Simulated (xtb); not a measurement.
xtb input (GFN2-xTB):

```bash
xtb mol.xyz --gfn 2 --sp --chrg 0 --uhf 2
```
mol.xyz:
```
6

C     -0.00552043     0.00459894    -1.17388509
C      0.00131904    -0.00109886     0.28048569
N      0.00672398    -0.00560159     1.42981145
H     -0.00547550     1.02956237    -1.54542667
H      0.87817519    -0.50722791    -1.55560292
H     -0.89455918    -0.50412383    -1.54725412
```

Output:

```
-----------------------------------------------------------
     |                   =====================                   |
     |                           x T B                           |
     |                   =====================                   |
     |                         S. Grimme                         |
     |          Mulliken Center for Theoretical Chemistry        |
     |                    University of Bonn                     |
      -----------------------------------------------------------

   xtb is free software: you can redistribute it and/or modify it under
   the terms of the GNU Lesser General Public License as published by
   the Free Software Foundation, either version 3 of the License, or
   (at your option) any later version.

   xtb is distributed in the hope that it will be useful,
   but WITHOUT ANY WARRANTY; without even the implied warranty of
   MERCHANTABILITY or FITNESS FOR A PARTICULAR PURPOSE.  See the
   GNU Lesser General Public License for more details.

   Cite this work as:
   * C. Bannwarth, E. Caldeweyher, S. Ehlert, A. Hansen, P. Pracht,
     J. Seibert, S. Spicher, S. Grimme, WIREs Comput. Mol. Sci., 2020, 11,
     e01493. DOI: 10.1002/wcms.1493

   for GFN2-xTB:
   * C. Bannwarth, S. Ehlert and S. Grimme., J. Chem. Theory Comput., 2019,
     15, 1652-1671. DOI: 10.1021/acs.jctc.8b01176
   for GFN1-xTB:
   * S. Grimme, C. Bannwarth, P. Shushkov, J. Chem. Theory Comput., 2017,
     13, 1989-2009. DOI: 10.1021/acs.jctc.7b00118
   for GFN0-xTB:
   * P. Pracht, E. Caldeweyher, S. Ehlert, S. Grimme, ChemRxiv, 2019, preprint.
     DOI: 10.26434/chemrxiv.8326202.v1
   for GFN-FF:
   * S. Spicher and S. Grimme, Angew. Chem. Int. Ed., 2020, 59, 15665-15673.
     DOI: 10.1002/anie.202004239

   for ALPB and GBSA implicit solvation:
   * S. Ehlert, M. Stahn, S. Spicher, S. Grimme, J. Chem. Theory Comput.,
     2021, 17, 4250-4261. DOI: 10.1021/acs.jctc.1c00471

   for ddCOSMO and CPCM-X implicit solvation:
   * M. Stahn, S. Ehlert, S. Grimme, J. Phys. Chem. A,
     2023, XX, XXXX-XXXX. DOI: 10.1021/acs.jpca.3c04382

   for DFT-D4:
   * E. Caldeweyher, C. Bannwarth and S. Grimme, J. Chem. Phys., 2017,
     147, 034112. DOI: 10.1063/1.4993215
   * E. Caldeweyher, S. Ehlert, A. Hansen, H. Neugebauer, S. Spicher,
     C. Bannwarth and S. Grimme, J. Chem. Phys., 2019, 150, 154122.
     DOI: 10.1063/1.5090222
   * E. Caldeweyher, J.-M. Mewes, S. Ehlert and S. Grimme, Phys. Chem. Chem. Phys.
     2020, 22, 8499-8512. DOI: 10.1039/D0CP00502A

   for sTDA-xTB:
   * S. Grimme and C. Bannwarth, J. Chem. Phys., 2016, 145, 054103.
     DOI: 10.1063/1.4959605

   in the mass-spec context:
   * V. Asgeirsson, C. Bauer and S. Grimme, Chem. Sci., 2017, 8, 4879.
[...]
             Fermi-level           -0.3152164 Eh           -8.5775 eV

 transition dipole moment (au) for excitation:           8           9
     X       Y       Z
   0.0581   0.1703   0.0004  total (au/Debye):    0.180   0.457
 dE (eV)             :    7.306
 oscillator strength :  0.82003E-02

 SCC (total)                   0 d,  0 h,  0 min,  0.005 sec
 SCC setup                      ...        0 min,  0.000 sec (  1.840%)
 Dispersion                     ...        0 min,  0.000 sec (  0.669%)
 classical contributions        ...        0 min,  0.000 sec (  0.334%)
 integral evaluation            ...        0 min,  0.001 sec ( 10.173%)
 iterations                     ...        0 min,  0.003 sec ( 56.224%)
 molecular gradient             ...        0 min,  0.001 sec ( 19.502%)
 printout                       ...        0 min,  0.001 sec ( 10.997%)

         :::::::::::::::::::::::::::::::::::::::::::::::::::::
         ::                     SUMMARY                     ::
         :::::::::::::::::::::::::::::::::::::::::::::::::::::
         :: total energy              -8.441887991836 Eh    ::
         :: gradient norm              0.281959471489 Eh/a0 ::
         :: HOMO-LUMO gap              0.000000036942 eV    ::
         ::.................................................::
         :: SCC energy                -8.613500875959 Eh    ::
         :: -> isotropic ES            0.006863664447 Eh    ::
         :: -> anisotropic ES          0.001427465200 Eh    ::
         :: -> anisotropic XC          0.005414697850 Eh    ::
         :: -> dispersion             -0.001739468748 Eh    ::
         :: repulsion energy           0.171612884123 Eh    ::
         :: add. restraining           0.000000000000 Eh    ::
         :: total charge               0.000000000002 e     ::
         :::::::::::::::::::::::::::::::::::::::::::::::::::::

           -------------------------------------------------
          |                Property Printout                |
           -------------------------------------------------

    * Orbital Energies and Occupations

         #    Occupation            Energy/Eh            Energy/eV
      -------------------------------------------------------------
         1        2.0000           -0.6389822             -17.3876
         2        2.0000           -0.6242420             -16.9865
         3        2.0000           -0.5375990             -14.6288
         4        2.0000           -0.5160812             -14.0433
         5        2.0000           -0.5160812             -14.0433
         6        1.9303           -0.4527859             -12.3209
         7        1.9303           -0.4527859             -12.3209
         8        1.1394           -0.4485951             -12.2069
         9        0.5000           -0.1801085              -4.9010 (HOMO)
Note: The following floating-point exceptions are signalling: IEEE_DENORMAL
normal termination of xtb
        10        0.5000           -0.1801085              -4.9010 (LUMO)
        11                          0.1149635               3.1283
        12                          0.1623186               4.4169
        13                          0.2057305               5.5982
        14                          0.2057305               5.5982
        15                          1.1267792              30.6612
      -------------------------------------------------------------
                  HL-Gap            0.0000000 Eh            0.0000 eV
             Fermi-level           -0.3152164 Eh           -8.5775 eV

     #   Z          covCN         q      C6AA      α(0)
     1   6 C        3.753    -0.070    21.904     6.674
     2   6 C        1.889     0.010    30.864     8.973
     3   7 N        0.911    -0.166    24.589     7.172
     4   1 H        0.924     0.075     2.028     2.227
     5   1 H        0.924     0.075     2.028     2.227
     6   1 H        0.924     0.075     2.028     2.227

 Mol. C6AA /au·bohr⁶  :        377.717538
 Mol. C8AA /au·bohr⁸  :       8656.913998
 Mol. α(0) /au        :         29.498902

Wiberg/Mayer (AO) data.
largest (>0.10) Wiberg bond orders for each atom

 ---------------------------------------------------------------------------
     #   Z sym  total        # sym  WBO       # sym  WBO       # sym  WBO
 ---------------------------------------------------------------------------
     1   6 C    3.919 --     2 C    0.992     4 H    0.942     6 H    0.942
                             5 H    0.942     3 N    0.103
     2   6 C    3.078 --     3 N    2.061     1 C    0.992
     3   7 N    2.206 --     2 C    2.061     1 C    0.103
     4   1 H    0.965 --     1 C    0.942
     5   1 H    0.965 --     1 C    0.942
     6   1 H    0.965 --     1 C    0.942
 ---------------------------------------------------------------------------

Topologies differ in total number of bonds
Writing topology from bond orders to xtbtopo.mol

molecular dipole:
                 x           y           z       tot (Debye)
 q only:       -0.004       0.004      -0.949
   full:       -0.005       0.004      -1.056       2.683
molecular quadrupole (traceless):
                xx          xy          yy          xz          yz          zz
 q only:        0.019       0.000       0.019      -0.000       0.000      -0.038
  q+dip:       -0.442      -0.000      -0.442       0.006      -0.005       0.885
   full:       -0.133      -0.000      -0.133       0.002      -0.002       0.266

           -------------------------------------------------
          | TOTAL ENERGY               -8.441887991836 Eh   |
          | GRADIENT NORM               0.281959471489 Eh/α |
          | HOMO-LUMO GAP               0.000000036942 eV   |
           -------------------------------------------------

------------------------------------------------------------------------
------------------------------------------------------------------------
 total:
 SCF:
```
